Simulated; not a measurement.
**Computed properties of Zn**

Zn:
```cif
data_Zn2
_chemical_formula_sum 'Zn2'
_space_group_name_H-M_alt 'P 1'
_space_group_IT_number 1
_cell_length_a 2.68818
_cell_length_b 2.68818
_cell_length_c 4.78729
_cell_angle_alpha 90.000
_cell_angle_beta 90.000
_cell_angle_gamma 120.000
loop_
_space_group_symop_operation_xyz
  'x, y, z'
loop_
_atom_site_label
_atom_site_type_symbol
_atom_site_fract_x
_atom_site_fract_y
_atom_site_fract_z
_atom_site_occupancy
Zn1 Zn 0.33333 0.66667 0.25000 1
Zn2 Zn 0.66667 0.33333 0.75000 1
```

Space group P6_3/mmc (No. 194), hcp (Mg type); conventional cell a = b = 2.688 Å, c = 4.787 Å, α = β = 90.00°, γ = 120.00°.

Method: PBE in a plane-wave PAW code. The cell and atoms are relaxed at this level. Other levels are named where they apply.

### Cell and energy

```json
{
 "volume_per_atom": "14.98 Å³",
 "density": "7.25 g/cm³"
}
```

### Electronic structure

```json
{
  "electronic_character": "metallic (no gap)",
  "Density of states at the Fermi level": "0.21 states/eV per atom (mean over ±0.08 eV)"
}
```

Measured values beside these (the calculation is for a static lattice, so differences also hold thermal and zero-point effects unless the basis says static lattice):

| quantity | measured | PBE | basis and source |
|---|---|---|---|
| V (Å³/atom) | 14.86 | 14.98 | static lattice; 0 K; as given in K. Lejaeghere, V. Van Speybroeck, G. Van Oost et al., Critical reviews in solid state and materials sciences (2013), arXiv:1204.2733 |

Symmetry was held in the PBE relaxation. Axis ratios of metals converge slowly with the k-mesh, so a and c are less sure than the volume.

Potentials: the earlier of the program's two PAW sets.
